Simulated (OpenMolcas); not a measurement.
# [NH4]+ (ammonium) at 6 levels

We compute a comparison of 6 runs (HF/STO-3G, B2PLYP/STO-3G, M06-2X/STO-3G, PBE/STO-3G, MP2/STO-3G, CISD/STO-3G) of [NH4]+ (ammonium). 

Program for the calculation: OpenMolcas 26.06.

1 further run of the same task is left out (set aside as unsound or not needed).

**Experimental background.**

The rotational data for the gas-phase ion belong to the deuterated isotopologue $\mathrm{NH_3D^+}$, a prolate symmetric top. Its ground-state constant is $B_0 = 131412.1315 \pm 0.013$ MHz ($1\sigma$), from millimetre-wave action spectroscopy of ions in a 4 K trap, fitted together with earlier ro-vibrational data [2]. The $J_K = 1_0$–$0_0$ frequency, equal to $2B_0 - 4D_J$, is $262817 \pm 6$ MHz ($3\sigma$), derived from infrared laser spectra, in a discharge, of the isotopologue's $\nu_4$ band, which is an N–H stretch and not the bend that carries this label in $\mathrm{NH_4^+}$ [1]. Zero-point motion places $B_0$ slightly below the equilibrium constant.

The vibrational values come from infrared spectra of ions in ices. The $\nu_4$ bend lies near 1450 cm$^{-1}$ in unphotolysed HNCO/NH$_3$ ice warmed to 120 K [4], near 1475 cm$^{-1}$ in photolysed H$_2$O/CO$_2$/NH$_3$/O$_2$ ices at 160 K [4], and near 1490 cm$^{-1}$ in ion-irradiated H$_2$O:NH$_3$:CO ice at 13 K [3]. Differences in matrix, counterion and temperature may explain the spread. A broad feature at 3000 cm$^{-1}$ in the HNCO/NH$_3$ ice is assigned to $\nu_1$, following earlier literature, and blends with overtones and combinations [4]. That stretch is infrared-inactive in the free tetrahedral ion, so the feature is a doubtful measure of its frequency.

Sources

[1] "Improved determination of the 1(0)-0(0) rotational frequency of NH3D+ from the high resolution spectrum of the v4 infrared band" (2013, arXiv:1306.3792)
[2] "Laboratory rotational ground state transitions of NH$_3$D$^+$ and CF$^+$" (2016, arXiv:1607.02369)
[3] "Radiolysis of ammonia-containing ices by energetic, heavy and highly charged ions inside dense astrophysical environments" (2009, arXiv:0910.3595)
[4] "Origin of the 6.85 micron band near young stellar objects: The ammonium ion (NH4+) revisited" (2002, arXiv:astro-ph/0212230)

This is context; the session makes no direct comparison.

### 1 The molecule

[NH4]+ has 5 atoms, charge +1, and is taken as a singlet. As SMILES, `[NH4+]`. The coordinates come from a GFN2-xTB relaxation.

Bond lengths: N1–H2 1.030 Å, N1–H3 1.029 Å, N1–H4 1.030 Å, N1–H5 1.030 Å. Angles: H2–N1–H3 109.5°, H2–N1–H4 109.4°, H2–N1–H5 109.5°, H3–N1–H4 109.5°, H3–N1–H5 109.4°, H4–N1–H5 109.5°.

### 2 The energy at HF/STO-3G (run 1)

The input, calc.input:

```
&GATEWAY
BasLib=$CurrDir
Coord
5
angstrom
N        0.000080       0.000050      -0.000010
H        0.455870      -0.450720       0.805650
H       -0.977900       0.217540       0.236550
H        0.024080      -0.637350      -0.808220
H        0.497880       0.870480      -0.233970
Basis=STO-3G
Group=NoSym
&SEWARD
&SCF
Charge=1
Thresholds=1e-10 1e-07 1e-07 1e-05
PrOrbitals=1 1
```

The basis set STO-3G is read from a file made from the Basis Set Exchange's data (not shown).

Run with:

```bash
export MOLCAS_MEM=1860
pymolcas calc.input > calc.log
```

Standard output:

```text
--- Start Module: gateway ---
[...]
--- Stop Module: gateway /rc=_RC_ALL_IS_WELL_ ---
--- Start Module: seward ---
[...]
      Basis functions            9
--- Stop Module: seward /rc=_RC_ALL_IS_WELL_ ---
--- Start Module: scf ---
[...]
       Convergence after  11 Iterations
[...]
::    Total SCF energy                                -55.8680753046
[...]
      Total spin, S                                     0.0000000000
[...]
      Total electronic charge=   10.000000
      Total            charge=    1.000000
[...]
      Dipole Moment (debye):
      Origin of the operator (angstrom)=    0.0001    0.0000   -0.0000
                   X= -4.0576E-04               Y= -3.0155E-04               Z=  3.3436E-05           Total=  5.0665E-04
      Center of Charge (angstrom)
[...]
--- Stop Module: scf /rc=_RC_ALL_IS_WELL_ ---
[...]
```

Run time: 1.3 s. Hardware: 1 thread of Arm Neoverse V2, shared host; peak memory 0.37 GiB.

### 3 A single-point energy at B2PLYP/STO-3G (run 2)

The input, calc.input:

```
* H4N Kohn-Sham DFT

&GATEWAY
 BasLib=$CurrDir
 Coord
 5
 angstrom
 N        0.000080       0.000050      -0.000010
 H        0.455870      -0.450720       0.805650
 H       -0.977900       0.217540       0.236550
 H        0.024080      -0.637350      -0.808220
 H        0.497880       0.870480      -0.233970
 Basis=STO-3G
 Group=NoSym

&SEWARD
 GridInput
 Grid=UltraFine
 End of Grid

&SCF
 Charge=1
 KSDFT=B2PLYP_SCF
 Thresholds=1e-10 1e-07 1e-07 1e-05
 PrOrbitals=1 1

&MBPT2
 Frozen=1
```

The basis set STO-3G is read from a file made from the Basis Set Exchange's data (not shown).

Run with:

```bash
export MOLCAS_MEM=1860
pymolcas calc.input > calc.log
```

Standard output:

```text
--- Start Module: gateway ---
[...]
--- Stop Module: gateway /rc=_RC_ALL_IS_WELL_ ---
[...]
      Basis functions            9
[...]
--- Start Module: scf ---
[...]
       Convergence after  11 Iterations
[...]
::    Total KS-DFT energy                             -56.0875857630
[...]
      Total spin, S                                     0.0000000000
[...]
      Total electronic charge=   10.000000
      Total            charge=    1.000000
[...]
      Dipole Moment (debye):
      Origin of the operator (angstrom)=    0.0001    0.0000   -0.0000
                   X= -4.3623E-04               Y= -3.0743E-04               Z=  4.3618E-05           Total=  5.3545E-04
      Center of Charge (angstrom)
[...]
--- Stop Module: scf /rc=_RC_ALL_IS_WELL_ ---
[...]
--- Start Module: mbpt2 ---
[...]
 ###    WARNING: MP2 implementation intended for RHF references only         ###
 ###############################################################################
MBPT2 WARNING: Reference function according to RunFile:KS-DFT
I'll assume you know what you're doing and continue
WARNING!
Default frozen orbitals as non valence orbitals is overwritten by user input.
Default values:   1
[...]
       Reference weight ( Cref**2 )         =        0.96703
::    Total MBPT2 energy                              -56.1635888221
[...]
      Total MBPT2 calculations                           0.03      0.03
--- Stop Module: mbpt2 /rc=_RC_ALL_IS_WELL_ ---
[...]
```

It took 3.3 s on 1 thread of Arm Neoverse V2, shared host; peak memory 0.37 GiB.

Runs 3 to 5 aren't shown in full; the table further down has their settings and results.

### 4 A single-point energy at CISD/STO-3G (run 6)

The input, calc.inp:

```
&GATEWAY
  BasLib=$CurrDir
  Coord
  5
  angstrom
  N        0.000080       0.000050      -0.000010
  H        0.455870      -0.450720       0.805650
  H       -0.977900       0.217540       0.236550
  H        0.024080      -0.637350      -0.808220
  H        0.497880       0.870480      -0.233970
  Basis=STO-3G
  Group=NoSym

&SEWARD

&SCF
  Charge=1
  Thresholds=1e-10 1e-07 1e-07 1e-05
  PrOrbitals=1 1

&MOTRA
  Frozen=1

&GUGA
  Electrons=8
  Spin=1
  Inactive=4
  Active=0
  CIAll=1

&CPF
  SDCI
```

The basis set STO-3G is read from a file made from the Basis Set Exchange's data (not shown).

Run with:

```bash
export MOLCAS_MEM=1860
pymolcas calc.inp > calc.log
```

Standard output:

```text
--- Start Module: gateway ---
[...]
--- Stop Module: gateway /rc=_RC_ALL_IS_WELL_ ---
[...]
      Basis functions            9
[...]
       Convergence after  11 Iterations
[...]
::    Total SCF energy                                -55.8680753046
[...]
      Total spin, S                                     0.0000000000
[...]
      *** WARNING: Default frozen orbitals is overwritten by user input.
      *** Default values:   1
[...]
--- Start Module: guga ---
[...]
--- Stop Module: guga /rc=_RC_ALL_IS_WELL_ ---
--- Start Module: cpf ---
[...]
      Active orbitals                            0       0
[...]
      Spin quantum number                      0.0
[...]
     FINAL CI ENERGY           -55.94684054
     FINAL CORRELATION ENERGY   -0.07876523  REFERENCE ENERGY     -55.86807530
[...]
     REL. CI ENERGY            -55.94684054
[...]
      Total electronic charge=   10.000000
      Total            charge=    1.000000
[...]
      Dipole Moment (debye):
      Origin of the operator (angstrom)=    0.0001    0.0000   -0.0000
                   X= -4.2113E-04               Y= -2.8245E-04               Z=  4.8032E-05           Total=  5.0935E-04
      Quadrupole Moment (debye*angstrom):
[...]
--- Stop Module: cpf /rc=_RC_ALL_IS_WELL_ ---
[...]
```

Run time: 1.4 s. Hardware: 1 thread of Arm Neoverse V2, shared host; peak memory 0.37 GiB.

### 5 All runs side by side

```csv
run,level,frozen core orbitals,integration grid,energy (Eh),HOMO energy (eV),LUMO energy (eV),HOMO–LUMO gap (eV),wall time
1,HF/STO-3G,–,–,-55.868075,-27.27,6.22,33.49,1.3 s
2,B2PLYP/STO-3G,1,UltraFine,-56.108107,-24.61,2.34,26.95,3.3 s
3,M06-2X/STO-3G,–,UltraFine,-56.190129,-24.50,1.65,26.15,3.6 s
4,PBE/STO-3G,–,UltraFine,-56.126091,-21.26,-1.57,19.69,3 s
5,MP2/STO-3G,1,–,-55.929889,-27.27,6.22,33.49,1.4 s
6,CISD/STO-3G,1,–,-55.946841,-27.27,6.22,33.49,1.4 s
```

### 6 What came out

| quantity | value |
| --- | --- |
| run 6: total energy | -55.94684 Eh |
| run 6: HOMO energy (Hartree–Fock orbitals) | -27.27 eV |
| run 6: LUMO energy (Hartree–Fock orbitals) | 6.22 eV |
| run 6: HOMO–LUMO gap (Hartree–Fock orbitals) | 33.49 eV |
| run 6: correlation energy (1 core orbital frozen) | -78.8 mEh |

What this shows: Below the HF energy at the same shape and in the same basis (STO-3G): MP2 -61.8 mEh; CISD -78.8 mEh. Over runs 1, 2, 3, 4 the HOMO–LUMO gap runs from 19.69 eV (PBE/STO-3G) to 33.49 eV (HF/STO-3G). Exact exchange widens orbital gaps. For B2PLYP the log adds the whole second-order term; the table takes 0.27 of it, as the functional is defined. Totals of different functionals can't be ranked against each other. In runs 1, 2, 3, 4, 5, 6 the basis is minimal, so the values are rough. All runs together took 14 s, the longest 3.6 s.
